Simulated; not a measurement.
**Polymorphs of LiPb**

These are results of DFT PBE, scalar-relativistic, plane waves, PAW, not measurements. Settings: cutoff 420 eV, Γ-centred meshes no coarser than 0.19 Å⁻¹ for metals and 0.3 Å⁻¹ for insulators (2π included), Gaussian smearing.

All energies are static (0 K, no zero-point motion). Only the structures computed here compete, so a lower one can exist. The k mesh leaves about 4 meV/atom of noise in metals. Spin–orbit coupling is left out. No run is spin-polarised.

```csv
#,started from,space group,atoms,V (Å³/atom),ΔE (meV/atom),gap on mesh (eV)
1,database cell,Pm-3m (No. 221),2,22.7,0,0.00
2,zinc blende type,F-43m (No. 216),2,31.4,732,0.00
```

The lowest structure: Space group Pm-3m (No. 221), cubic, a = 3.569 Å. Around Li lie 8 Pb at 3.09 Å and 6 Li at 3.57 Å; Pb is coordinated by 8 Li at 3.09 Å and 6 Pb at 3.57 Å. Its energy against the elements is -0.27 eV/atom. The zero of energy is the lowest elemental structures computed at the same level; no fitted shifts are applied.

```
Li Pb
1.0
     3.56899    0.00000    0.00000
     0.00000    3.56899    0.00000
     0.00000    0.00000    3.56899
Li Pb
1 1
Direct
  0.50000 0.50000 0.50000
  0.00000 0.00000 0.00000
```

The second: Space group F-43m (No. 216), cubic, a = 6.308 Å. Around Li lie 4 Pb at 2.73 Å; around Pb lie 4 Li at 2.73 Å.

Run times: 13 of the runs behind this took 3.3 s to 2.4 min of wall time each (median 12 s), on 1 to 2 threads of various AMD EPYC, Arm Neoverse and Intel Xeon processors (where recorded). Launch command of the longest: `dft run input.yaml --threads 1 --pin off --max-ram 2560MiB --backend cpu --events-out ev --progress --plain --runs-dir out`. Some hosts were shared with other jobs. The program was a development build.
